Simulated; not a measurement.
# AlH₃O (triplet): one geometry, many settings at distance Al1–H4 along a hydrogen transfer = 1.864 Å

What do other methods and options give for AlH₃O (triplet) at this geometry, and how long do they take?

Computed with an electronic-structure code, Gaussian basis. Level: the settings change from run to run.

13 further runs of the same task are left out: 9 for a known fault of the program, 1 for a mislabelled method, 3 that didn't finish.

**1. The system**

The geometry derives from fragments relaxed apart (PBE0/def2-TZVP) and kept rigid, so it is no stationary point. A hydrogen atom is moved between rigid fragments.

5 atoms, charge 0, spin multiplicity 3.

Atoms are counted from 1 here; the program's logs count them from 0.

Bond lengths: Al1–H2 1.586 Å, Al1–H3 1.586 Å, Al1–H4 1.864 Å, H4–O5 1.101 Å. Angles: H2–Al1–H3 120.0°, H2–Al1–H4 120.0°, H3–Al1–H4 120.0°, Al1–H4–O5 180.0°.

**2. HF/cc-pVDZ**

The input, in.yaml:

```yaml
crystal:
  periodic: [false, false, false]
  atoms:
    - {symbol: Al, position_ang: [-1.037253, 0.000000, 0.000000]}
    - {symbol: H, position_ang: [-1.830177, 1.373384, 0.000000]}
    - {symbol: H, position_ang: [-1.830177, -1.373384, 0.000000]}
    - {symbol: H, position_ang: [0.826747, 0.000000, 0.000000]}
    - {symbol: O, position_ang: [1.927747, 0.000000, 0.000000]}
basis:
  gaussian: {orbitals: cc-pVDZ}
magnetization: {spin_polarized: false, initial_magnetization: 2}
hamiltonian: {xc: hf}
output: {orbitals: {seedname: orbitals}}
```

On the command line:

```console
> dft run in.yaml --threads 1 --pin off --events-out ev --progress --plain --max-ram 2393MiB
```

Log:

```text
Functional definition: HF
  name "HF"
  cite "Fock, Z. Phys. 61, 126 (1930) doi:10.1007/BF01340294"
  parent pbe
  exchange = exact_x
  correlation = 0
437 factors; integrals over basis functions are off by at most 1.9e-3 eV
mean field evaluation 1: about -8648.3027 eV, gradient 5.0e1 eV
mean field evaluation 2: about -8648.3204 eV, gradient 5.0e1 eV
mean field evaluation 4: about -8652.2385 eV, gradient 3.4e1 eV
mean field evaluation 8: about -8663.3485 eV, gradient 7.1e0 eV
mean field evaluation 16: about -8663.6022 eV, gradient 1.3e-3 eV
mean field evaluation 32: about -8663.5976 eV, gradient 4.6e-1 eV
mean field evaluation 64: about -8656.5013 eV, gradient 3.7e0 eV
mean field evaluation 96: about -8656.3468 eV, gradient 2.0e1 eV
mean field evaluation 128: about -8663.5664 eV, gradient 2.2e0 eV
mean field evaluation 160: about -8656.9393 eV, gradient 1.7e0 eV
mean field evaluation 192: about -8653.7825 eV, gradient 1.8e1 eV
mean field evaluation 224: about -8663.5924 eV, gradient 7.0e-1 eV
mean field evaluation 256: about -8639.2238 eV, gradient 1.2e1 eV
mean field -8663.60223423 eV, -318.3815097073 hartree, gradient 3.6e-6 eV, S^2 2.000000; 4 other end points of the search recorded, 0 dependent functions left out
reference -8663.60223423 eV, -318.3815097073 hartree; 13, 11 occupied and 34, 36 virtual orbitals, 437 factors
Total energy: -8663.60223423 eV, -318.3815097073 hartree
```

Wall time 0.45 s (1 thread of AMD EPYC 9R45, shared host).

**3. HF/def2-mTZVP**

Edit in.yaml of step 2 so:

```diff
@@ -9,3 +9,3 @@
 basis:
-  gaussian: {orbitals: cc-pVDZ}
+  gaussian: {orbitals: def2-mTZVP}
 magnetization: {spin_polarized: false, initial_magnetization: 2}
```

Same command.

Log, shortened:

```text
Functional definition: HF
  name "HF"
  cite "Fock, Z. Phys. 61, 126 (1930) doi:10.1007/BF01340294"
  parent pbe
[...]
513 factors; integrals over basis functions are off by at most 1.3e-3 eV
[...]
mean field -8664.20416622 eV, -318.4036303002 hartree, gradient 2.6e-6 eV, S^2 2.000000; 4 other end points of the search recorded, 0 dependent functions left out
reference -8664.20416622 eV, -318.4036303002 hartree; 13, 11 occupied and 42, 44 virtual orbitals, 513 factors
Total energy: -8664.20416622 eV, -318.4036303002 hartree
```

Run time: 0.54 s. Hardware: 1 thread of AMD EPYC 9R45, shared host.

**4. BCCD on UHF/cc-pVDZ**

Edit in.yaml of step 3 so:

```diff
@@ -9,5 +9,5 @@
 basis:
-  gaussian: {orbitals: def2-mTZVP}
-magnetization: {spin_polarized: false, initial_magnetization: 2}
-hamiltonian: {xc: hf}
-output: {orbitals: {seedname: orbitals}}
+  gaussian: {orbitals: cc-pVDZ}
+magnetization: {spin_polarized: true, initial_magnetization: 2}
+correlation: {method: bccd, electrons: outside_noble_gas}
+scf: {lower_state_search: off}
```

Same command.

Log, shortened:

```text
Functional definition: HF
  name "HF"
  cite "Fock, Z. Phys. 61, 126 (1930) doi:10.1007/BF01340294"
  parent pbe
[...]
437 factors; integrals over basis functions are off by at most 1.9e-3 eV
[...]
mean field -8663.87074922 eV, -318.3913774514 hartree, gradient 2.3e-6 eV, S^2 2.028135; 0 other end points of the search recorded, 0 dependent functions left out
6 core orbitals not correlated: weight in the atoms' cores, before any rotation towards them, 1.000 or more for the frozen orbitals, at most 0.000 for the correlated occupied ones
reference -8663.87074922 eV, -318.3913774514 hartree; 7, 5 occupied and 34, 36 virtual orbitals, 437 factors
second order -5.79098700 eV of doubles, -0.00000000 eV of singles
cycle   1  -6.46269788 eV  change   -6.7e-1 eV  update   6.6e-2
[...]
cycle  11  -6.75031126 eV  change    2.4e-6 eV  update   1.4e-5
Total energy: -8670.62106048 eV, -318.6394468148 hartree
Checks for a lower state left out: stability, starts, cluster_reference, orbital_swaps, neighbouring_geometries, increment
```

Run time: 0.51 s. Hardware: 1 thread of AMD EPYC 9R45, shared host.

From the report: ⟨S²⟩ of the determinant 2.028 (pure triplet: 2.00); correlation -6.7503 eV; largest double amplitude 0.05.

**5. CASSCF(6,7)/6-31G**

Edit in.yaml of step 4 so:

```diff
@@ -9,5 +9,5 @@
 basis:
-  gaussian: {orbitals: cc-pVDZ}
-magnetization: {spin_polarized: true, initial_magnetization: 2}
-correlation: {method: bccd, electrons: outside_noble_gas}
-scf: {lower_state_search: off}
+  gaussian: {orbitals: 6-31G}
+magnetization: {spin_polarized: false, initial_magnetization: 2}
+correlation: {active_space: {window: {electrons: 6, orbitals: 7}, states: [{multiplicity: 3, weights: [1, 1]}]}}
+output: {forces: true}
```

Same command.

Log, shortened:

```text
Functional definition: HF
  name "HF"
  cite "Fock, Z. Phys. 61, 126 (1930) doi:10.1007/BF01340294"
  parent pbe
[...]
548 factors; integrals over basis functions are off by at most 8.8e-8 eV
[...]
mean field -8661.92630157 eV, -318.3199203181 hartree, gradient 2.2e-6 eV, S^2 2.000000; 16 other end points of the search recorded, 0 dependent functions left out
reference -8661.92630157 eV, -318.3199203181 hartree; 13, 11 occupied and 15, 17 virtual orbitals, 548 factors
state -8663.79229069 eV, -318.3884941536 hartree
state -8663.78802039 eV, -318.3883372228 hartree
[...]
Total energy: -8663.79015554 eV, -318.3884156882 hartree
Atom 0 at    -1.037253     0.000000     0.000000 Å, force    -1.278713    -0.000000    -0.000000 eV/Å
Atom 1 at    -1.830177     1.373384     0.000000 Å, force    -0.124113     0.260903    -0.000000 eV/Å
Atom 2 at    -1.830177    -1.373384     0.000000 Å, force    -0.124113    -0.260903     0.000000 eV/Å
Atom 3 at     0.826747     0.000000     0.000000 Å, force     1.686320     0.000000    -0.000000 eV/Å
Atom 4 at     1.927747     0.000000     0.000000 Å, force    -0.159382    -0.000000     0.000000 eV/Å
Dipole moment:    -0.361760     0.000000     0.000000 e Å
```

Run time: 4 s. Hardware: 1 thread of AMD EPYC 9R45, shared host.

From the report: 1,225 determinants; active occupations (of the averaged states) 1.97, 1.49, 1.49, 1.00, 0.03, 0.01, 0.01.

**6. CASCI(4,8)/6-31G**

Edit in.yaml of step 5 so:

```diff
@@ -11,3 +11,4 @@
 magnetization: {spin_polarized: false, initial_magnetization: 2}
-correlation: {active_space: {window: {electrons: 6, orbitals: 7}, states: [{multiplicity: 3, weights: [1, 1]}]}}
+correlation: {active_space: {window: {electrons: 4, orbitals: 8}, fixed_orbitals: true}}
+scf: {lower_state_search: off}
 output: {forces: true}
```

Same command.

Log, shortened:

```text
Functional definition: HF
  name "HF"
  cite "Fock, Z. Phys. 61, 126 (1930) doi:10.1007/BF01340294"
  parent pbe
[...]
309 factors; integrals over basis functions are off by at most 2.4e-4 eV
[...]
mean field -8661.92618017 eV, -318.3199158567 hartree, gradient 2.1e-6 eV, S^2 2.000000; 0 other end points of the search recorded, 0 dependent functions left out
reference -8661.92618017 eV, -318.3199158567 hartree; 13, 11 occupied and 15, 17 virtual orbitals, 309 factors
state -8662.06044697 eV, -318.3248500709 hartree
[...]
Total energy: -8662.06044697 eV, -318.3248500709 hartree
Atom 0 at    -1.037253     0.000000     0.000000 Å, force    -1.132017     0.000000    -0.000000 eV/Å
Atom 1 at    -1.830177     1.373384     0.000000 Å, force    -0.146231     0.363651     0.000000 eV/Å
Atom 2 at    -1.830177    -1.373384     0.000000 Å, force    -0.146231    -0.363651    -0.000000 eV/Å
Atom 3 at     0.826747     0.000000     0.000000 Å, force     2.618725    -0.000000    -0.000000 eV/Å
Atom 4 at     1.927747     0.000000     0.000000 Å, force    -1.194247     0.000000     0.000000 eV/Å
Dipole moment:    -0.442327    -0.000000     0.000000 e Å
Checks for a lower state left out: starts, cluster_reference, orbital_swaps, neighbouring_geometries, increment
```

Run time: 0.15 s. Hardware: 1 thread of AMD EPYC 9R45, shared host.

From the report: 240 determinants; active occupations 1.99, 1.00, 1.00, 0.01, 0.00, 0.00, 0.00, 0.00.

**7. HF/6-31G***

Edit in.yaml of step 6 so:

```diff
@@ -9,6 +9,5 @@
 basis:
-  gaussian: {orbitals: 6-31G}
-magnetization: {spin_polarized: false, initial_magnetization: 2}
-correlation: {active_space: {window: {electrons: 4, orbitals: 8}, fixed_orbitals: true}}
-scf: {lower_state_search: off}
-output: {forces: true}
+  gaussian: {orbitals: "6-31G*"}
+magnetization: {spin_polarized: true, initial_magnetization: 2}
+hamiltonian: {xc: hf}
+output: {forces: true, orbitals: {seedname: orbitals}}
```

Launched as before.

Log, shortened:

```text
Functional definition: HF
  name "HF"
  cite "Fock, Z. Phys. 61, 126 (1930) doi:10.1007/BF01340294"
  parent pbe
[...]
386 factors; integrals over basis functions are off by at most 6.9e-4 eV
[...]
mean field -8663.15100267 eV, -318.3649272536 hartree, gradient 5.0e-6 eV, S^2 2.029632; 4 other end points of the search recorded, 0 dependent functions left out
[...]
reference -8663.15100267 eV, -318.3649272536 hartree; 13, 11 occupied and 27, 29 virtual orbitals, 386 factors
Total energy: -8663.15100267 eV, -318.3649272536 hartree
Atom 0 at    -1.037253     0.000000     0.000000 Å, force    -1.265094     0.000000    -0.000000 eV/Å
Atom 1 at    -1.830177     1.373384     0.000000 Å, force     0.011442     0.050841     0.000000 eV/Å
Atom 2 at    -1.830177    -1.373384     0.000000 Å, force     0.011442    -0.050841     0.000000 eV/Å
Atom 3 at     0.826747     0.000000     0.000000 Å, force     2.059671    -0.000000     0.000000 eV/Å
Atom 4 at     1.927747     0.000000     0.000000 Å, force    -0.817460    -0.000000    -0.000000 eV/Å
Dipole moment:    -0.378116    -0.000000     0.000000 e Å
```

Run time: 0.39 s. Hardware: 1 thread of AMD EPYC 9R45, shared host.

From the report: ⟨S²⟩ of the determinant 2.030 (pure triplet: 2.00).

**8. CCSDT on ROHF/6-31G**

Edit in.yaml of step 7 so:

```diff
@@ -9,5 +9,5 @@
 basis:
-  gaussian: {orbitals: "6-31G*"}
-magnetization: {spin_polarized: true, initial_magnetization: 2}
-hamiltonian: {xc: hf}
-output: {forces: true, orbitals: {seedname: orbitals}}
+  gaussian: {orbitals: 6-31G, point_charges: [{charge: 0.50, position_ang: [5.594, -0.528, -0.910]}]}
+magnetization: {spin_polarized: false, initial_magnetization: 2}
+correlation: {method: ccsdt, electrons: outside_noble_gas}
+scf: {lower_state_search: light}
```

Same command.

Log, shortened:

```text
Functional definition: HF
  name "HF"
  cite "Fock, Z. Phys. 61, 126 (1930) doi:10.1007/BF01340294"
  parent pbe
[...]
548 factors; integrals over basis functions are off by at most 8.8e-8 eV
[...]
mean field -8662.13736135 eV, -318.3276766218 hartree, gradient 2.8e-6 eV, S^2 2.000000; 13 other end points of the search recorded, 0 dependent functions left out
[...]
determinant -8662.13736135 eV, -318.3276766218 hartree, with singles and doubles -8666.33270032 eV, -318.4818524854 hartree
determinant -8662.12688734 eV, -318.3272917092 hartree, with singles and doubles -8666.32202128 eV, -318.4814600379 hartree
determinant -8659.62255637 eV, -318.2352592436 hartree, with singles and doubles -8664.23795322 eV, -318.4048719496 hartree
determinant -8659.60526359 eV, -318.2346237458 hartree, with singles and doubles -8664.21514683 eV, -318.4040338300 hartree
determinant -8662.13736135 eV, -318.3276766218 hartree, with singles and doubles -8666.33306050 eV, -318.4818657220 hartree
determinant -8662.12688734 eV, -318.3272917092 hartree, with singles and doubles -8666.32229269 eV, -318.4814700123 hartree
6 core orbitals not correlated: weight in the atoms' cores, before any rotation towards them, 1.000 or more for the frozen orbitals, at most 0.000 for the correlated occupied ones
reference -8662.13736135 eV, -318.3276766218 hartree; 7, 5 occupied and 15, 17 virtual orbitals, 548 factors
second order -3.46800736 eV of doubles, -0.08525316 eV of singles
cycle   1  -3.93563858 eV  change   -3.8e-1 eV  update   6.5e-2
[...]
cycle  36  -4.25755576 eV  change    4.1e-8 eV  update   1.5e-6
Total energy: -8666.39491711 eV, -318.4841389103 hartree
```

Run time: 3.4 s. Hardware: 1 thread of AMD EPYC 9R45, shared host.

From the report: correlation -4.2576 eV; T1 0.019; largest double amplitude 0.05.

**9. CCSD on ROHF/cc-pVDZ**

Edit in.yaml of step 8 so:

```diff
@@ -9,5 +9,4 @@
 basis:
-  gaussian: {orbitals: 6-31G, point_charges: [{charge: 0.50, position_ang: [5.594, -0.528, -0.910]}]}
+  gaussian: {orbitals: cc-pVDZ, point_charges: [{charge: -0.50, position_ang: [5.083, 0.741, 0.770]}]}
 magnetization: {spin_polarized: false, initial_magnetization: 2}
-correlation: {method: ccsdt, electrons: outside_noble_gas}
-scf: {lower_state_search: light}
+correlation: {method: ccsd, electrons: all}
```

Launched as before.

Log, shortened:

```text
Functional definition: HF
  name "HF"
  cite "Fock, Z. Phys. 61, 126 (1930) doi:10.1007/BF01340294"
  parent pbe
[...]
437 factors; integrals over basis functions are off by at most 1.9e-3 eV
[...]
mean field -8663.41491792 eV, -318.3746259601 hartree, gradient 1.8e-6 eV, S^2 2.000000; 13 other end points of the search recorded, 0 dependent functions left out
[...]
determinant -8663.41491792 eV, -318.3746259601 hartree, with singles and doubles -8670.65962828 eV, -318.6408641553 hartree
determinant -8663.40540607 eV, -318.3742764060 hartree, with singles and doubles -8670.65014393 eV, -318.6405156116 hartree
determinant -8661.28848208 eV, -318.2964808844 hartree, with singles and doubles -8668.82611644 eV, -318.5734838379 hartree
determinant -8661.26246298 eV, -318.2955246998 hartree, with singles and doubles -8668.79578179 eV, -318.5723690601 hartree
determinant -8660.83977320 eV, -318.2799911371 hartree, with singles and doubles -8667.50318517 eV, -318.5248670102 hartree
determinant -8663.41491792 eV, -318.3746259601 hartree, with singles and doubles -8670.66001820 eV, -318.6408784842 hartree
determinant -8663.40540607 eV, -318.3742764060 hartree, with singles and doubles -8670.65041240 eV, -318.6405254779 hartree
reference -8663.41491792 eV, -318.3746259601 hartree; 13, 11 occupied and 34, 36 virtual orbitals, 437 factors
second order -6.19413741 eV of doubles, -0.14553853 eV of singles
cycle   1  -7.24509320 eV  change    7.1e-6 eV  update   4.7e-6
Total energy: -8670.66001113 eV, -318.6408782245 hartree
```

It took 5.5 s on 1 thread of AMD EPYC 9R45, shared host.

From the report: correlation -7.2451 eV; T1 0.015; largest double amplitude 0.05.

**10. All runs side by side**

Where basis and cores are those of an earlier UCCSDT(Q)/cc-pVDZ run (-8670.7699 eV), and the state is the same kind, the miss against it is given.

```csv
level,correlated,functions,energy (eV),from UCCSDT(Q) (meV),time
HF/cc-pVDZ,,47,-8663.6022,7167.7,0.45 s
HF/def2-mTZVP,,55,-8664.2042,,0.54 s
BCCD on UHF/cc-pVDZ,outside noble gas,47,-8670.6211,148.9,0.51 s
"CASSCF(6,7)/6-31G (mean of several states)",,28,-8663.7902,,4 s
"CASCI(4,8)/6-31G",,28,-8662.0604,,0.15 s
HF/6-31G*,,40,-8663.1510,,0.39 s
CCSDT on ROHF/6-31G (beside a point charge),outside noble gas,28,-8666.3949,,3.4 s
CCSD on ROHF/cc-pVDZ (beside a point charge),all,47,-8670.6600,,5.5 s
```

**11. Results**

| quantity | value |
| --- | --- |
| runs | 8 |
| quickest | CASCI(4,8)/6-31G, 0.15 s |
| slowest | CCSD on ROHF/cc-pVDZ (beside a point charge), 5.5 s |

Total energies in different bases, with other cores or another treatment of relativity can't be set against each other. CCSD on ROHF/cc-pVDZ (beside a point charge) took 37 times as long as CASCI(4,8)/6-31G; the jobs differ in more than the method. Hartree-Fock, CASSCF and CASCI lack dynamic correlation by design.
